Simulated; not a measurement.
**Li₂− (quartet): one geometry, many settings at distance Li1–Li2 = 2.589 Å**

What do other methods and options give for Li₂− (quartet) at this geometry, and how long do they take?

Program: an electronic-structure code, Gaussian basis. Level of theory: the settings change from run to run. These are calculated values, not measurements.

32 further runs of the same task are left out: 17 for a known fault of the program, 11 that didn't finish, 4 set aside as unsound or not needed.

## Step 1: The system

The geometry derives from a PBE0/def2-TZVPD stationary point (not a proven minimum). One bond is set to the value named and the two fragments are kept rigid.

2 atoms, charge -1, spin multiplicity 4.

Atoms are counted from 1 here; the program's logs count them from 0.

No contacts short enough for the rule that draws bonds.

## Step 2: CISD/def2-mTZVP

in.yaml

```yaml
crystal:
  periodic: [false, false, false]
  atoms:
    - {symbol: Li, position_ang: [0.000000, 0.000000, 0.000000]}
    - {symbol: Li, position_ang: [0.000000, 0.000000, 2.589000]}
basis:
  gaussian: {orbitals: def2-mTZVP}
total_charge: -1
magnetization: {spin_polarized: false, initial_magnetization: 3}
correlation: {active_space: {ras: {orbitals: [0, 3, 11], electrons: 3, max_holes: 2, max_particles: 2}, fixed_orbitals: true}}
```

Started as:

```bash
dft run in.yaml --threads 1 --pin off --events-out ev --progress --plain --max-ram 2393MiB
```

Log:

```text
Functional definition: HF
  name "HF"
  cite "Fock, Z. Phys. 61, 126 (1930) doi:10.1007/BF01340294"
  parent pbe
  exchange = exact_x
  correlation = 0
203 factors; integrals over basis functions are off by at most 2.0e-4 eV
mean field evaluation 1: about -402.7574 eV, gradient 2.9e0 eV
mean field evaluation 2: about -402.7590 eV, gradient 2.8e0 eV
mean field evaluation 4: about -403.2057 eV, gradient 3.1e-1 eV
mean field evaluation 8: about -403.2057 eV, gradient 1.8e-6 eV
mean field evaluation 16: about -402.2671 eV, gradient 2.4e-3 eV
mean field evaluation 32: about -403.2050 eV, gradient 2.2e-1 eV
mean field -403.20568553 eV, -14.8175356407 hartree, gradient 8.8e-7 eV, S^2 3.750000; 6 other end points of the search recorded, 0 dependent functions left out
reference -403.20568553 eV, -14.8175356407 hartree; 5, 2 occupied and 11, 14 virtual orbitals, 203 factors
state -403.26214398 eV, -14.8196104503 hartree
Total energy: -403.26214398 eV, -14.8196104503 hartree
```

It took 0.09 s on 1 thread of Arm Neoverse V1, shared host.

From the report: 48 determinants.

## Step 3: CCSD(T) on UHF/def2-TZVP

in.yaml

```yaml
crystal:
  periodic: [false, false, false]
  atoms:
    - {symbol: Li, position_ang: [0.000000, 0.000000, 0.000000]}
    - {symbol: Li, position_ang: [0.000000, 0.000000, 2.589000]}
basis:
  gaussian: {orbitals: def2-TZVP, fitting: {mean_field: def2-universal-jkfit}}
total_charge: -1
magnetization: {spin_polarized: true, initial_magnetization: 3}
correlation: {method: ccsd_t, electrons: outside_noble_gas}
scf: {lower_state_search: light}
```

Same command.

Log:

```text
Functional definition: HF
  name "HF"
  cite "Fock, Z. Phys. 61, 126 (1930) doi:10.1007/BF01340294"
  parent pbe
  exchange = exact_x
  correlation = 0
102 factors; integrals over basis functions are off by at most 2.9e0 eV
mean field evaluation 1: about -403.7827 eV, gradient 1.3e0 eV
mean field evaluation 2: about -403.8039 eV, gradient 3.1e-1 eV
mean field evaluation 4: about -403.8060 eV, gradient 2.3e-4 eV
mean field evaluation 8: about -403.8160 eV, gradient 9.3e-2 eV
mean field evaluation 16: about -403.8060 eV, gradient 6.3e-3 eV
mean field evaluation 32: about -403.6963 eV, gradient 2.0e-6 eV
mean field evaluation 64: about -403.7398 eV, gradient 3.6e-1 eV
mean field evaluation 96: about -403.8060 eV, gradient 6.7e-7 eV
mean field evaluation 128: about -402.5737 eV, gradient 6.1e-1 eV
mean field evaluation 160: about -401.3695 eV, gradient 1.4e-2 eV
mean field evaluation 192: about -400.6959 eV, gradient 1.3e-2 eV
mean field evaluation 224: about -400.6959 eV, gradient 4.6e-3 eV
mean field evaluation 256: about -400.4264 eV, gradient 3.0e-3 eV
mean field evaluation 288: about -401.3298 eV, gradient 4.8e-1 eV
mean field evaluation 320: about -400.5600 eV, gradient 2.0e-1 eV
mean field evaluation 352: about -402.3998 eV, gradient 1.3e-4 eV
mean field evaluation 384: about -400.6988 eV, gradient 4.3e-1 eV
mean field evaluation 416: about -400.5600 eV, gradient 3.0e-2 eV
mean field evaluation 448: about -401.6229 eV, gradient 1.5e-2 eV
mean field evaluation 480: about -400.6923 eV, gradient 1.2e-2 eV
mean field evaluation 512: about -401.3664 eV, gradient 4.0e-1 eV
mean field evaluation 544: about -400.6923 eV, gradient 6.7e-4 eV
mean field evaluation 576: about -399.8535 eV, gradient 2.4e-1 eV
mean field -403.81674807 eV, -14.8399917748 hartree, gradient 1.2e-6 eV, S^2 3.750012; 28 other end points of the search recorded, 0 dependent functions left out
determinant -403.81674807 eV, -14.8399917748 hartree, with singles and doubles -404.02582993 eV, -14.8476753914 hartree
determinant -403.80599865 eV, -14.8395967407 hartree, with singles and doubles -404.05292439 eV, -14.8486710943 hartree
determinant -403.69627280 eV, -14.8355643901 hartree, with singles and doubles -403.77673690 eV, -14.8385213914 hartree
determinant -403.00880150 eV, -14.8103002860 hartree, with singles and doubles -403.26277429 eV, -14.8196336138 hartree
determinant -402.39976377 eV, -14.7879185622 hartree, with singles and doubles -402.80253449 eV, -14.8027201132 hartree
determinant -401.62295546 eV, -14.7593713833 hartree, with singles and doubles -401.81954330 eV, -14.7665958531 hartree
determinant -401.36949423 eV, -14.7500568551 hartree, with singles and doubles -401.42010985 eV, -14.7519169448 hartree
determinant -400.69590260 eV, -14.7253028191 hartree, with singles and doubles -401.67240461 eV, -14.7611886061 hartree
determinant -400.69232060 eV, -14.7251711832 hartree, with singles and doubles -401.01814071 eV, -14.7371448514 hartree
determinant -400.61724201 eV, -14.7224120956 hartree, with singles and doubles -400.89767329 eV, -14.7327177553 hartree
determinant -400.55999472 eV, -14.7203082966 hartree, with singles and doubles -400.78450742 eV, -14.7285589863 hartree
determinant -400.55586768 eV, -14.7201566307 hartree, with singles and doubles -400.97278494 eV, -14.7354780576 hartree
determinant -400.42640480 eV, -14.7153989575 hartree, with singles and doubles -400.80390882 eV, -14.7292719747 hartree
determinant -403.81674807 eV, -14.8399917748 hartree, with singles and doubles -404.02946175 eV, -14.8478088582 hartree
determinant -403.80599865 eV, -14.8395967407 hartree, with singles and doubles -404.05351388 eV, -14.8486927578 hartree
determinant -403.69627280 eV, -14.8355643901 hartree, with singles and doubles -403.77917873 eV, -14.8386111268 hartree
determinant -403.00880150 eV, -14.8103002860 hartree, with singles and doubles -403.26335291 eV, -14.8196548779 hartree
determinant -402.39976377 eV, -14.7879185622 hartree, with singles and doubles -402.81736344 eV, -14.8032650671 hartree
determinant -401.62295546 eV, -14.7593713833 hartree, with singles and doubles -401.74213853 eV, -14.7637512803 hartree
determinant -401.36949423 eV, -14.7500568551 hartree, with singles and doubles -401.41963891 eV, -14.7518996380 hartree
determinant -400.69590260 eV, -14.7253028191 hartree, with singles and doubles -401.61882654 eV, -14.7592196483 hartree
determinant -400.69232060 eV, -14.7251711832 hartree, with singles and doubles -401.02534564 eV, -14.7374096276 hartree
determinant -400.61724201 eV, -14.7224120956 hartree, with singles and doubles -400.89476459 eV, -14.7326108623 hartree
determinant -400.55999472 eV, -14.7203082966 hartree, with singles and doubles -400.78181707 eV, -14.7284601176 hartree
determinant -400.55586768 eV, -14.7201566307 hartree, with singles and doubles -400.96646990 eV, -14.7352459840 hartree
determinant -400.42640480 eV, -14.7153989575 hartree, with singles and doubles -400.80579733 eV, -14.7293413758 hartree
determinant -403.81674807 eV, -14.8399917748 hartree, with singles and doubles -404.05365457 eV, -14.8486979280 hartree
determinant -403.80599865 eV, -14.8395967407 hartree, with singles and doubles -404.05394650 eV, -14.8487086564 hartree
determinant -403.69627280 eV, -14.8355643901 hartree, with singles and doubles -403.77932113 eV, -14.8386163599 hartree
2 core orbitals not correlated: weight in the atoms' cores, before any rotation towards them, 1.000 or more for the frozen orbitals, at most 0.000 for the correlated occupied ones
reference -403.80599865 eV, -14.8395967407 hartree; 3, 0 occupied and 23, 26 virtual orbitals, 102 factors
second order -0.11575999 eV of doubles, -0.00000000 eV of singles
cycle   1  -0.24794779 eV  change    6.7e-8 eV  update   1.1e-6
perturbative correction -0.00203259 eV, -0.0000746962 hartree
Total energy: -404.05597902 eV, -14.8487833501 hartree
```

Wall time 1 s (1 thread of Arm Neoverse V1, shared host).

From the report: ⟨S²⟩ of the determinant 3.750 (pure quartet: 3.75); correlation -0.2500 eV; T1 0.012; largest double amplitude 0.16.

## Step 4: HF/6-31G

in.yaml

```yaml
crystal:
  periodic: [false, false, false]
  atoms:
    - {symbol: Li, position_ang: [0.000000, 0.000000, 0.000000]}
    - {symbol: Li, position_ang: [0.000000, 0.000000, 2.589000]}
basis:
  gaussian: {orbitals: 6-31G}
total_charge: -1
magnetization: {spin_polarized: true, initial_magnetization: 3}
hamiltonian: {xc: hf}
output: {orbitals: {seedname: orbitals}}
```

The command is unchanged.

Log:

```text
Functional definition: HF
  name "HF"
  cite "Fock, Z. Phys. 61, 126 (1930) doi:10.1007/BF01340294"
  parent pbe
  exchange = exact_x
  correlation = 0
252 factors; integrals over basis functions are off by at most 7.0e-5 eV
mean field evaluation 1: about -403.6793 eV, gradient 1.5e0 eV
mean field evaluation 2: about -403.7070 eV, gradient 1.5e0 eV
mean field evaluation 4: about -403.8223 eV, gradient 1.8e-1 eV
mean field evaluation 8: about -403.8236 eV, gradient 1.6e-5 eV
mean field evaluation 16: about -403.8297 eV, gradient 1.1e-1 eV
mean field evaluation 32: about -403.8236 eV, gradient 2.1e-3 eV
mean field evaluation 64: about -403.8323 eV, gradient 3.4e-2 eV
mean field evaluation 96: about -402.2920 eV, gradient 3.2e0 eV
mean field evaluation 128: about -403.8211 eV, gradient 1.8e-1 eV
mean field evaluation 160: about -403.7178 eV, gradient 5.9e-2 eV
mean field -403.83461424 eV, -14.8406483445 hartree, gradient 5.2e-6 eV, S^2 3.750001; 6 other end points of the search recorded, 0 dependent functions left out
reference -403.83461424 eV, -14.8406483445 hartree; 5, 2 occupied and 13, 16 virtual orbitals, 252 factors
Total energy: -403.83461424 eV, -14.8406483445 hartree
```

Wall time 0.18 s (1 thread of Arm Neoverse V1, shared host).

From the report: ⟨S²⟩ of the determinant 3.750 (pure quartet: 3.75).

## Step 5: NEVPT4(SD)(7,7)/6-31G

in.yaml

```yaml
crystal:
  periodic: [false, false, false]
  atoms:
    - {symbol: Li, position_ang: [0.000000, 0.000000, 0.000000]}
    - {symbol: Li, position_ang: [0.000000, 0.000000, 2.589000]}
basis:
  gaussian: {orbitals: 6-31G, point_charges: [{charge: -0.50, position_ang: [2.611, -0.282, -0.397]}]}
total_charge: -1
magnetization: {spin_polarized: false, initial_magnetization: 3}
correlation: {method: fic_nevpt4_sd, electrons: all, active_space: {window: {electrons: 7, orbitals: 7}}}
```

The command is unchanged.

Log:

```text
Functional definition: HF
  name "HF"
  cite "Fock, Z. Phys. 61, 126 (1930) doi:10.1007/BF01340294"
  parent pbe
  exchange = exact_x
  correlation = 0
252 factors; integrals over basis functions are off by at most 7.0e-5 eV
mean field evaluation 1: about -402.0451 eV, gradient 3.5e0 eV
mean field evaluation 2: about -402.0602 eV, gradient 3.6e0 eV
mean field evaluation 4: about -402.6453 eV, gradient 2.9e-1 eV
mean field evaluation 8: about -402.6557 eV, gradient 8.5e-4 eV
mean field evaluation 16: about -402.6581 eV, gradient 1.5e-1 eV
mean field evaluation 32: about -402.6564 eV, gradient 1.9e-3 eV
mean field evaluation 64: about -402.6399 eV, gradient 2.5e-1 eV
mean field evaluation 96: about -402.6456 eV, gradient 2.3e-1 eV
mean field evaluation 128: about -402.2426 eV, gradient 3.0e-1 eV
mean field -402.65640570 eV, -14.7973499792 hartree, gradient 1.1e-6 eV, S^2 3.750000; 12 other end points of the search recorded, 0 dependent functions left out
reference -402.65640570 eV, -14.7973499792 hartree; 5, 2 occupied and 13, 16 virtual orbitals, 252 factors
state -402.79514967 eV, -14.8024487259 hartree
state -402.79514967 eV, -14.8024487259 hartree; corrected -402.90033894 eV, -14.8063143604 hartree
Total energy: -402.90033894 eV, -14.8063143604 hartree
```

Run time: 2.1 s. Hardware: 1 thread of Arm Neoverse V1, shared host.

From the report: 441 determinants; active occupations 2.00, 2.00, 1.00, 0.97, 0.97, 0.03, 0.03.

[end of part 1 of 2]
